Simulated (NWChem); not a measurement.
# PBE0/cc-pVTZ run of OF2 (SMILES FOF)

Aim: the vertical ionisation energy of OF2 at PBE0/cc-pVTZ, from 2 runs. 

Program for the calculation: NWChem 7.3.0.

2 further runs of the same task are left out: 2 set aside as unsound or not needed.

**The experiment to reproduce.**

From NIST CCCBDB, for the gas: dipole moment 0.3 D.

How close the calculation comes is told below.

## Step 1: Starting point

OF2 has 3 atoms, charge 0, and is taken as a singlet. As SMILES, `FOF`. Geometry: relaxed at PBE0-D4/def2-TZVP.

Bond lengths: F1–O2 1.381 Å, O2–F3 1.381 Å. Angles: F1–O2–F3 103.9°.

## Step 2: Energy and gradient at PBE0/cc-pVTZ

File job.nw:

```
start job
memory stack 880 mb heap 220 mb global 1100 mb

geometry units atomic noautosym nocenter noautoz
   F    1.80145702  -0.64243129   0.92269657
   O    0.00098266   1.06563546   0.11723861
   F   -1.80243967  -0.42322306  -1.03993518
end

basis spherical bse
   * library cc-pVTZ
end

dft
   xc pbe0
   grid fine
   convergence energy 1e-08
   iterations 100
   mulliken
   print medium
end

task dft gradient
```

Started as:

```sh
$ nwchem job.nw > job.out
```

Log:

```text
[...]
          Wavefunction type:  closed shell.
          No. of atoms     :     3
          No. of electrons :    26
[...]
          Charge           :     0
          Spin multiplicity:     1
[...]
          AO basis - number of functions:    90
[...]
              XC Information
              --------------
                         PBE0 Method XC Functional
                     Hartree-Fock (Exact) Exchange  0.250
          PerdewBurkeErnzerhof Exchange Functional  0.750
            Perdew 1991 LDA Correlation Functional  1.000 local
           PerdewBurkeErnz. Correlation Functional  1.000 non-local
[...]
 d= 0,ls=0.0,diis     1   -274.3810737480 -3.49D+02  1.00D-02  1.55D+00     1.6
[...]
 d= 0,ls=0.0,diis     8   -274.5002146158  3.42D-09  1.04D-06  9.00D-08     7.3
         Total DFT energy =     -274.500214615772
      One electron energy =     -530.386367400190
           Coulomb energy =      210.024490558347
    Exchange-Corr. energy =      -29.037664239567
 Nuclear repulsion energy =       74.899326465637
[...]
      Total Density - Mulliken Population Analysis
     ---------------------------------------------
    Atom       Charge   Shell Charges
 -----------   ------   -------------------------------------------------------
    1 F    9     9.07   1.94  0.29  1.08  0.65  1.54  2.32  1.23  0.00  0.02  0.00
    2 O    8     7.87   1.94  0.28  1.09  0.61  1.17  1.92  0.77  0.00  0.07  0.01
    3 F    9     9.07   1.94  0.29  1.08  0.65  1.54  2.32  1.23  0.00  0.02  0.00
[...]
  wavefunction    = closed shell
                         DFT ENERGY GRADIENTS
    atom               coordinates                        gradient
                 x          y          z           x          y          z
   1 F       1.801457  -0.642431   0.922697   -0.000814   0.000613  -0.000382
   2 O       0.000983   1.065635   0.117239    0.000003  -0.001123  -0.000121
   3 F      -1.802440  -0.423223  -1.039935    0.000811   0.000510   0.000503
[...]
```

Run time: 11 s. Hardware: 1 thread of Intel Xeon 6975P-C (Granite Rapids), shared host; peak memory 0.13 GiB.

## Step 3: The doublet cation: the energy at UPBE0/cc-pVTZ

File f2o.nw:

```
START f2o
TITLE "oxygen difluoride"
memory 2200 mb
charge 1

GEOMETRY units angstroms noautosym nocenter noautoz
  F      0.953290    -0.339960     0.488270
  O      0.000520     0.563910     0.062040
  F     -0.953810    -0.223960    -0.550310
END

BASIS spherical bse
  F library cc-pVTZ
  O library cc-pVTZ
END

DFT
  xc pbe0
  mult 2
  grid fine
  convergence energy 1e-08
  maxiter 100
  mulliken
END

TASK dft energy
```

Started as:

```sh
$ nwchem f2o.nw > f2o.out
```

Log:

```text
[...]
          Wavefunction type:  spin polarized.
          No. of atoms     :     3
          No. of electrons :    25
[...]
          Charge           :     1
          Spin multiplicity:     2
[...]
          AO basis - number of functions:    90
[...]
              XC Information
              --------------
                         PBE0 Method XC Functional
                     Hartree-Fock (Exact) Exchange  0.250
          PerdewBurkeErnzerhof Exchange Functional  0.750
            Perdew 1991 LDA Correlation Functional  1.000 local
           PerdewBurkeErnz. Correlation Functional  1.000 non-local
[...]
 d= 0,ls=0.0,diis     1   -273.7253125127 -3.49D+02  8.29D-03  9.54D-01     1.2
[...]
 d= 0,ls=0.0,diis    14   -274.0209293329 -3.35D-10  2.73D-08  1.07D-11    13.8
[...]
         Total DFT energy =     -274.020929332891
      One electron energy =     -519.855789927052
           Coulomb energy =      199.445400695271
    Exchange-Corr. energy =      -28.509871855279
 Nuclear repulsion energy =       74.899331754170
[...]
      Total Density - Mulliken Population Analysis
     ---------------------------------------------
    Atom       Charge   Shell Charges
 -----------   ------   -------------------------------------------------------
    1 F    9     8.77   1.94  0.30  1.12  0.62  1.50  2.27  1.01  0.00  0.02  0.00
    2 O    8     7.47   1.94  0.30  1.15  0.54  1.10  1.82  0.52  0.00  0.08  0.01
    3 F    9     8.77   1.94  0.30  1.12  0.62  1.50  2.27  1.01  0.00  0.02  0.00
[...]
      <S2> =      0.7545 (Exact =     0.7500)
[...]
```

Run time: 14 s. Hardware: 1 thread of Intel Xeon 6975P-C (Granite Rapids), shared host; peak memory 0.12 GiB.

## Step 4: Summary of results

At PBE0/cc-pVTZ:

| quantity | value |
| --- | --- |
| singlet OF2: total energy | -274.50021 Eh |
| singlet OF2: dipole moment | 0.26 D |
| singlet OF2: HOMO energy | -9.54 eV |
| singlet OF2: LUMO energy | -1.78 eV |
| singlet OF2: HOMO–LUMO gap | 7.76 eV |
| singlet OF2: largest force on an atom | 0.058 eV/Å |
| doublet cation: total energy | -274.02093 Eh |
| doublet cation: HOMO energy (highest over α and β) | -21.93 eV |
| doublet cation: LUMO energy (lowest over α and β) | -16.52 eV |
| doublet cation: ⟨S²⟩ | 0.754 |
| vertical ionisation energy (to the doublet cation) | 13.042 eV |

In words: The vertical ionisation energy comes to 13.04 eV (301 kcal/mol). −ε(HOMO) before ionisation, 9.54 eV, is 3.50 eV below this ionisation energy. At PBE0/cc-pVTZ: The measured dipole moment is 0.30 D (NIST CCCBDB); the computed value is 0.04 D (13 %) too low. Mulliken charges (doublet cation) run from +0.23 on F1 to +0.53 on O2; they depend strongly on the basis.
